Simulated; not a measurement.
Results of LDA (PAW) for hcp Re.

Run with plane-wave cutoff 520 eV, 30×30×14 k mesh (along the axes of the cell as run), Fermi–Dirac smearing of 0.06 eV, no spin polarisation, scalar-relativistic PAW data made under PBE.

Computed at the level's own relaxed cell.

```yaml
crystal:
  lattice:
    - [2.73772, 0.00000, 0.00000]
    - [-1.36886, 2.37094, 0.00000]
    - [0.00000, 0.00000, 4.41556]
  atoms:
    - { symbol: Re, position: [0.66667, 0.33333, 0.75000] }
    - { symbol: Re, position: [0.33333, 0.66667, 0.25000] }
```

Give the elastic tensor (Voigt notation, GPa, ions relaxed, in the Cartesian axes of the cell as printed).


```
  673.2   294.7   245.7     0.0     0.0     0.0
  294.7   673.2   245.7     0.0     0.0     0.0
  245.7   245.7   727.3     0.0     0.0     0.0
    0.0     0.0     0.0   180.2     0.0     0.0
    0.0     0.0     0.0     0.0   180.2     0.0
    0.0     0.0     0.0     0.0     0.0   189.2
```

Measured, for comparison: elastic constant C11 616 GPa, elastic constant C12 273 GPa, elastic constant C44 161 GPa, elastic constant C33 683 GPa (temperature not stated, no zero-point or thermal correction; as tabulated in Mehl and Papaconstantopoulos (1996), arXiv:mtrl-th/9602003). Computed less measured: elastic constant C11 +9 %, elastic constant C12 +8 %, elastic constant C44 +12 %, elastic constant C33 +6 %.

Spin–orbit coupling is not included.

The program is a first-principles code.
